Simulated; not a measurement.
**CH₃NSi: shape, modes and thermochemistry**

Aim: relax CH₃NSi from a cheap starting geometry, then compute its harmonic vibrations to see whether it is a minimum and to get the zero-point energy and entropy, and look at its orbitals and charge.

Program: an electronic-structure code, Gaussian basis. Level of theory: RKS PBE0-D4/def2-TZVP. These are calculated values, not measurements.

Levels to be run: relaxation at PBE-D4/def2-SVP; relaxation at PBE0-D4/def2-TZVP; harmonic vibrations at the same level; a single point in def2-TZVPP for the fields.

**The experiment to reproduce.**

“New molecules in IRC+10216: confirmation of C5S and tentative identification of MgCCH, NCCP, and SiH3CN”, 2014, arxiv:1408.6306 quotes, for the gas of CH3NSi: dipole moment 3.44 D.

The results are compared with them further down.

## (1) Where the work starts

SMILES `N#C[SiH3]`, 6 atoms, charge 0, spin multiplicity 1.

Atoms are counted from 1 here; the program's logs count them from 0.

Bond lengths: N1–C2 1.224 Å, C2–Si3 1.896 Å, Si3–H4 1.396 Å, Si3–H5 1.509 Å, Si3–H6 1.497 Å. Angles: N1–C2–Si3 179.0°, C2–Si3–H4 111.7°, C2–Si3–H5 109.9°, C2–Si3–H6 110.9°, H4–Si3–H5 106.4°, H4–Si3–H6 110.7°, H5–Si3–H6 107.0°.

Geometry (Å):

```xyz
6
charge 0, multiplicity 1
N     1.1632   -1.9880    1.1014
C     0.5875   -1.0424    0.5788
Si   -0.2858    0.4189   -0.2563
H    -1.3701   -0.0007   -1.0297
H     0.6653    1.1158   -1.1977
H    -0.7180    1.4324    0.7573
```

The start is a force-field geometry with small random shifts, so a cheaper pass at PBE-D4/def2-SVP comes first.

## (2) Optimising with PBE-D4/def2-SVP (cheap first pass)

in.yaml reads:

```yaml
crystal:
  periodic: [false, false, false]
  atoms:
    - {symbol: N, position_ang: [1.163200, -1.988000, 1.101400]}
    - {symbol: C, position_ang: [0.587500, -1.042400, 0.578800]}
    - {symbol: Si, position_ang: [-0.285800, 0.418900, -0.256300]}
    - {symbol: H, position_ang: [-1.370100, -0.000700, -1.029700]}
    - {symbol: H, position_ang: [0.665300, 1.115800, -1.197700]}
    - {symbol: H, position_ang: [-0.718000, 1.432400, 0.757300]}
basis:
  gaussian: {orbitals: def2-SVP}
hamiltonian: {xc: pbe, dispersion: d4}
relax: {f_tol: 0.03, max_steps: 200}
```

Launch:

```sh
dft run in.yaml --threads 4 --pin off --events-out ev --progress --plain --max-ram 10444MiB
```

Output (excerpt; [...] marks lines left out):

```text
Functional definition: PBE
  name "PBE"
  cite "Perdew, Burke & Ernzerhof, Phys. Rev. Lett. 77, 3865 (1996) doi:10.1103/PhysRevLett.77.3865"
  parent pbe
[...]
700 factors; their error is unknown
[...]
mean field -10440.66053287 eV, -383.6871976490 hartree, gradient 9.0e-6 eV, S^2 0.000000; 0 other end points of the search recorded, 0 dependent functions left out
[...]
reference -10440.66055968 eV, -383.6871986342 hartree; 15, 15 occupied and 46, 46 virtual orbitals, 700 factors
relax step   1: F+E_penalty+E_count = -10440.74729841 eV  Δ(F+E_penalty+E_count) = +0.000e0 eV  max|allowed force component| = 3.809e0 eV/Å  Δτ_max = 0.0000 Å  (25 SCF iters, accepted)
[...]
relax step   4: F+E_penalty+E_count = -10441.02963685 eV  Δ(F+E_penalty+E_count) = -1.591e-4 eV  max|allowed force component| = 1.331e-1 eV/Å  Δτ_max = 0.0062 Å  (28 SCF iters, accepted)
[...]
relax step   5: F+E_penalty+E_count = -10441.02991445 eV  Δ(F+E_penalty+E_count) = -2.776e-4 eV  max|allowed force component| = 1.064e-2 eV/Å  Δτ_max = 0.0038 Å  (20 SCF iters, accepted)
700 factors; their error is unknown
mean field -10440.94186798 eV, -383.6975365238 hartree, gradient 1.9e-5 eV, S^2 0.000000; 1 other end points of the search recorded, 0 dependent functions left out
[...]
reference -10440.94189453 eV, -383.6975374995 hartree; 15, 15 occupied and 46, 46 virtual orbitals, 700 factors
Total energy: -10441.02994100 eV, -383.7007731473 hartree
Atom 0 at     1.113998    -1.913109     1.066835 Å, force    -0.006625     0.004756     0.004955 eV/Å
Atom 1 at     0.580723    -1.000792     0.556692 Å, force     0.010640    -0.007487    -0.006910 eV/Å
Atom 2 at    -0.257743     0.444744    -0.264779 Å, force    -0.006181     0.001181     0.000568 eV/Å
Atom 3 at    -1.432606    -0.080269    -1.032001 Å, force     0.000884     0.000258     0.000275 eV/Å
Atom 4 at     0.735856     1.091733    -1.180483 Å, force    -0.000157     0.001161     0.000513 eV/Å
Atom 5 at    -0.698128     1.393693     0.807536 Å, force     0.001439     0.000131     0.000599 eV/Å
Dipole moment:    -0.300940     0.517504    -0.291981 e Å
```

Wall time 2.2 s (4 threads of Arm Neoverse V2, shared host).

Relaxation path:

```csv
step,energy from step 1 (eV),largest force component (eV/Å)
1,0.0000,3.8086
2,-0.2690,0.6818
3,-0.2822,0.1153
4,-0.2823,0.1331
5,-0.2826,0.0106
```

Distances of close pairs at the start and the end, largest changes first:

```csv
bond,before (Å),after (Å),change (Å)
Si3–H4,1.396,1.498,+0.102
N1–C2,1.224,1.173,-0.051
C2–Si3,1.896,1.862,-0.034
Si3–H5,1.509,1.498,-0.011
Si3–H6,1.497,1.498,+0.001
```

## (3) Relaxation at PBE0-D4/def2-TZVP

in.yaml reads:

```yaml
crystal:
  periodic: [false, false, false]
  atoms:
    - {symbol: N, position_ang: [1.113998, -1.913109, 1.066835]}
    - {symbol: C, position_ang: [0.580723, -1.000792, 0.556692]}
    - {symbol: Si, position_ang: [-0.257743, 0.444744, -0.264779]}
    - {symbol: H, position_ang: [-1.432606, -0.080269, -1.032001]}
    - {symbol: H, position_ang: [0.735856, 1.091733, -1.180483]}
    - {symbol: H, position_ang: [-0.698128, 1.393693, 0.807536]}
basis:
  gaussian: {orbitals: def2-TZVP}
hamiltonian: {xc: pbe0, dispersion: d4}
relax: {f_tol: 0.005, max_steps: 150}
```

Launched as before.

Output (excerpt; [...] marks lines left out):

```text
Functional definition: PBE0
  name "PBE0"
  cite "Adamo & Barone, J. Chem. Phys. 110, 6158 (1999) doi:10.1063/1.478522"
  cite "Perdew, Burke & Ernzerhof, Phys. Rev. Lett. 77, 3865 (1996) doi:10.1103/PhysRevLett.77.3865"
  parent pbe
[...]
735 factors; their error is unknown
[...]
mean field -10447.46090203 eV, -383.9371066064 hartree, gradient 2.2e-5 eV, S^2 0.000000; 0 other end points of the search recorded, 0 dependent functions left out
[...]
reference -10447.46092978 eV, -383.9371076260 hartree; 15, 15 occupied and 102, 102 virtual orbitals, 735 factors
relax step   1: F+E_penalty+E_count = -10447.53453428 eV  Δ(F+E_penalty+E_count) = +0.000e0 eV  max|allowed force component| = 1.955e0 eV/Å  Δτ_max = 0.0000 Å  (24 SCF iters, accepted)
[...]
735 factors; their error is unknown
[...]
mean field -10447.50143340 eV, -383.9385961068 hartree, gradient 1.3e-5 eV, S^2 0.000000; 1 other end points of the search recorded, 0 dependent functions left out
[...]
reference -10447.50146101 eV, -383.9385971211 hartree; 15, 15 occupied and 102, 102 virtual orbitals, 735 factors
Total energy: -10447.57549613 eV, -383.9413178619 hartree
Atom 0 at     1.096306    -1.885168     1.054185 Å, force    -0.000641    -0.000468     0.002158 eV/Å
Atom 1 at     0.575969    -0.990760     0.548729 Å, force     0.001517    -0.000192    -0.002769 eV/Å
Atom 2 at    -0.257320     0.444212    -0.265378 Å, force    -0.000234     0.000467    -0.000365 eV/Å
Atom 3 at    -1.415128    -0.083350    -1.019168 Å, force    -0.000131    -0.000102    -0.000071 eV/Å
Atom 4 at     0.729295     1.077901    -1.166582 Å, force    -0.000331    -0.000134     0.000246 eV/Å
Atom 5 at    -0.687021     1.373165     0.802013 Å, force    -0.000180     0.000429     0.000801 eV/Å
Dipole moment:    -0.328354     0.564948    -0.319919 e Å
```

It took 4.7 s on 4 threads of Arm Neoverse V2, shared host.

The steps of the relaxation:

```csv
step,energy from step 1 (eV),largest force component (eV/Å)
1,0.0000,1.9554
2,-0.0400,0.1578
3,-0.0409,0.0369
4,-0.0409,0.0066
5,-0.0409,0.0050
6,-0.0409,0.0028
```

Distances of close pairs at the start and the end, largest changes first:

```csv
bond,before (Å),after (Å),change (Å)
N1–C2,1.173,1.152,-0.022
Si3–H4,1.498,1.479,-0.019
Si3–H6,1.498,1.479,-0.019
Si3–H5,1.498,1.479,-0.019
C2–Si3,1.862,1.848,-0.014
```

Mulliken charges at the end point, from the run's report:

```csv
atom,value (e)
N1,-0.02
C2,-0.22
Si3,0.20
H4,0.01
H5,0.01
H6,0.01
```

## (4) Vibrations by finite differences

in.yaml reads:

```yaml
crystal:
  periodic: [false, false, false]
  atoms:
    - {symbol: N, position_ang: [1.096306, -1.885168, 1.054185]}
    - {symbol: C, position_ang: [0.575969, -0.990760, 0.548729]}
    - {symbol: Si, position_ang: [-0.257320, 0.444212, -0.265378]}
    - {symbol: H, position_ang: [-1.415128, -0.083350, -1.019168]}
    - {symbol: H, position_ang: [0.729295, 1.077901, -1.166582]}
    - {symbol: H, position_ang: [-0.687021, 1.373165, 0.802013]}
basis:
  gaussian: {orbitals: def2-TZVP}
hamiltonian: {xc: pbe0, dispersion: d4}
phonons: {temperatures: {t_min: 298.15, t_max: 900, t_step: 200}}
```

The command is unchanged.

Output (excerpt; [...] marks lines left out):

```text
Functional definition: PBE0
  name "PBE0"
  cite "Adamo & Barone, J. Chem. Phys. 110, 6158 (1999) doi:10.1063/1.478522"
  cite "Perdew, Burke & Ernzerhof, Phys. Rev. Lett. 77, 3865 (1996) doi:10.1103/PhysRevLett.77.3865"
  parent pbe
[...]
735 factors; their error is unknown
[...]
mean field -10447.50143340 eV, -383.9385961067 hartree, gradient 1.9e-5 eV, S^2 0.000000; 0 other end points of the search recorded, 0 dependent functions left out
[...]
reference -10447.50146100 eV, -383.9385971210 hartree; 15, 15 occupied and 102, 102 virtual orbitals, 735 factors
[...]
735 factors; their error is unknown
mean field -10447.50135981 eV, -383.9385934021 hartree, gradient 2.2e-6 eV, S^2 0.000000; 0 other end points of the search recorded, 0 dependent functions left out
[...]
reference -10447.50138741 eV, -383.9385944166 hartree; 15, 15 occupied and 102, 102 virtual orbitals, 735 factors
[...]
reference -10447.50142665 eV, -383.9385958586 hartree; 15, 15 occupied and 102, 102 virtual orbitals, 735 factors
Total energy: -10447.57549613 eV, -383.9413178619 hartree
Atom 0 at     1.096306    -1.885168     1.054185 Å, force    -0.000621    -0.000502     0.002179 eV/Å
Atom 1 at     0.575969    -0.990760     0.548729 Å, force     0.001499    -0.000161    -0.002788 eV/Å
Atom 2 at    -0.257320     0.444212    -0.265378 Å, force    -0.000235     0.000473    -0.000370 eV/Å
Atom 3 at    -1.415128    -0.083350    -1.019168 Å, force    -0.000130    -0.000102    -0.000070 eV/Å
Atom 4 at     0.729295     1.077901    -1.166582 Å, force    -0.000335    -0.000137     0.000249 eV/Å
Atom 5 at    -0.687021     1.373165     0.802013 Å, force    -0.000178     0.000428     0.000801 eV/Å
Dipole moment:    -0.328354     0.564948    -0.319919 e Å
Vibrations: 260.06 260.17 603.98 676.47 676.48 912.95 937.53 937.54 2263.55 2276.80 2277.01 2337.06 cm⁻¹, zero-point energy 0.893903 eV
```

Run time: 17 s. Hardware: 4 threads of Arm Neoverse V2, shared host.

Motions are named by where the mode's potential energy lies. The modes, unscaled (a negative number is an imaginary wavenumber):

```csv
mode,cm⁻¹,motion
1,260,bend
2,260,bend
3,604,Si–C stretch
4,676,bend
5,676,bend
6,913,bend
7,938,bend
8,938,bend
9,2264,Si–H stretch
10,2277,Si–H stretch
11,2277,Si–H stretch
12,2337,C–N stretch
```

From these modes and the moments of inertia (298.15 K, 1 bar, symmetry number 3):

```csv
term,value
zero-point energy,20.6 kcal/mol
H(298) − E,23.9 kcal/mol
"entropy, translation",159.3 J/(mol K)
"entropy, rotation",85.3 J/(mol K)
"entropy, vibration",20.1 J/(mol K)
"entropy, total",264.7 J/(mol K)
```

## (5) Orbitals, density and potential

in.yaml: that of step 4 with these lines changed.

```diff
@@ -10,4 +10,4 @@
 basis:
-  gaussian: {orbitals: def2-TZVP}
+  gaussian: {orbitals: def2-TZVPP}
 hamiltonian: {xc: pbe0, dispersion: d4}
-phonons: {temperatures: {t_min: 298.15, t_max: 900, t_step: 200}}
+output: {orbitals: {seedname: orbitals}}
```

The command is unchanged.

Output:

```text
Functional definition: PBE0
  name "PBE0"
  cite "Adamo & Barone, J. Chem. Phys. 110, 6158 (1999) doi:10.1063/1.478522"
  cite "Perdew, Burke & Ernzerhof, Phys. Rev. Lett. 77, 3865 (1996) doi:10.1103/PhysRevLett.77.3865"
  parent pbe
  parameter a = 0.25
  parameter kappa = 0.804
  parameter beta = 0.06672455060314922
  exchange = (1 - a)*pbe_x(kappa = kappa, mu = beta*pi^2/3) + a*exact_x
  correlation = pbe_c(beta = beta)
803 factors; their error is unknown
mean field evaluation 1: about -10444.0593 eV, gradient 4.0e1 eV
mean field evaluation 2: about -10438.2531 eV, gradient 6.3e1 eV
mean field evaluation 4: about -10447.4702 eV, gradient 2.8e0 eV
mean field evaluation 8: about -10447.4890 eV, gradient 2.2e-2 eV
mean field evaluation 16: about -10447.5145 eV, gradient 1.1e-5 eV
mean field -10447.51449281 eV, -383.9390760312 hartree, gradient 1.1e-5 eV, S^2 0.000000; 0 other end points of the search recorded, 0 dependent functions left out
reference -10447.51452003 eV, -383.9390770315 hartree; 15, 15 occupied and 131, 131 virtual orbitals, 803 factors
Total energy: -10447.58855516 eV, -383.9417977724 hartree
```

It took 0.65 s on 4 threads of Arm Neoverse V2, shared host.

Orbitals, density, ELF and potential are computed afterwards from the orbital file.

Frontier orbitals at PBE0-D4/def2-TZVPP, with the share of their density that lies nearest to each atom:

```csv
orbital,energy (eV),lies on
HOMO-1,-9.86,N1 42 %; C2 29 %; H6 16 %
HOMO,-9.86,N1 42 %; C2 29 %; H5 15 %
LUMO,-0.62,C2 30 %; N1 28 %; Si3 13 %
```

ELF in a plane through or near 3 of the atoms.

Values, 10 rows by 14 columns:
```
0.00 0.00 0.00 0.00 0.00 0.00 0.00 0.00 0.00 0.00 0.00 0.00 0.00 0.00
0.00 0.00 0.00 0.00 0.00 0.00 0.00 0.03 0.14 0.04 0.00 0.00 0.00 0.00
0.00 0.00 0.00 0.01 0.01 0.01 0.01 0.76 0.99 0.94 0.19 0.00 0.00 0.00
0.00 0.00 0.21 0.33 0.31 0.30 0.09 0.84 1.00 0.99 0.63 0.01 0.00 0.00
0.00 0.21 0.85 0.89 0.76 0.56 0.86 0.13 0.35 0.65 0.10 0.00 0.00 0.00
0.00 0.34 0.92 0.85 0.53 0.56 0.95 0.48 0.57 0.20 0.03 0.00 0.00 0.00
0.00 0.06 0.60 0.69 0.59 0.61 0.48 0.31 0.72 0.52 0.08 0.00 0.00 0.00
0.00 0.00 0.02 0.08 0.10 0.09 0.02 0.17 0.54 0.33 0.03 0.00 0.00 0.00
0.00 0.00 0.00 0.00 0.00 0.00 0.00 0.01 0.04 0.02 0.00 0.00 0.00 0.00
0.00 0.00 0.00 0.00 0.00 0.00 0.00 0.00 0.00 0.00 0.00 0.00 0.00 0.00
```
The map spans 10.0 Å across and 7.9 Å up, centred on the molecule. Atoms in the plane (x, y in Å): N1 (-2.4, 0.0), C2 (-1.3, 0.0), Si3 (0.6, 0.0).

On the surface of density 0.002 e/bohr³ the electrostatic potential runs, from the 1st to the 99th percentile, from -1.60 V near N1 to 1.72 V near H5.

## (6) Outcome

```
                  quantity            value
               point group              C3v
                     steps            5 + 6
shift from the start (rms)          0.086 Å
              total energy   -10447.5755 eV
           dispersion term          -74 meV
             dipole moment           3.49 D
lowest, highest wavenumber   260, 2337 cm⁻¹
         zero-point energy    20.6 kcal/mol
       entropy at 298.15 K  264.7 J/(mol K)
                HOMO, LUMO  -9.86, -0.62 eV
```

What this shows: The relaxed geometry lies 0.09 Å (rms) from the start; the bond that changed most is Si3–H4, from 1.396 to 1.479 Å. No mode is imaginary: a true minimum at this level. The stiffest mode, 2337 cm⁻¹, is a C–N stretch. Harmonic hybrid wavenumbers usually lie a few per cent above measured fundamentals. The largest Mulliken charge, -0.22 e, sits on C2. The HOMO lies mostly on N1 42 %; C2 29 % and the LUMO on C2 30 %; N1 28 %.

A measured value is 3.44 D (quoted in “New molecules in IRC+10216: confirmation of C5S and tentative identification of MgCCH, NCCP, and SiH3CN”, 2014, arxiv:1408.6306). The calculated dipole of 3.49 D is off by +0.05 D.
